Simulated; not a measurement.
With PBE in a plane-wave PAW code, Hf in the hcp (Mg type) structure (P6_3/mmc) relaxes to a = 3.205 Å, c = 5.067 Å. Hf has 12 nearest neighbours from 3.14 Å (anticuboctahedral).

Electronic character: metallic (no gap).

The bulk modulus is 107 GPa. The relaxed-ion elastic constants in GPa are C11 = 175, C12 = 74.7, C13 = 67.1, C33 = 195, C44 = 50.6. The elastic constants imply a Debye temperature near 235 K.

Measured, for comparison: V (Å³/atom) 22.30 [static lattice; 0 K; as given in K. Lejaeghere, V. Van Speybroeck, G. Van Oost et al., Critical reviews in solid state and materials sciences (2013), arXiv:1204.2733] against 22.54; B₀ (GPa) 110 [static lattice; 0 K; as given in Vázquez-Parga, Fernández-Martínez, Viñes, J. Chem. Theory Comput. (2023), doi:10.1021/acs.jctc.3c00612] against 107. The calculation is for a static lattice.

The cell was relaxed with PBE under the symmetry of its start. The run is not spin-polarised. As this level gives no gap, shear constants depend on the k-mesh and smearing (Fermi–Dirac, 0.1 eV here). Axis ratios of metals converge slowly with the k-mesh, so a and c are less sure than the volume. Spin–orbit coupling is left out wherever it is not named.

Potentials: the later of the program's two PAW sets.
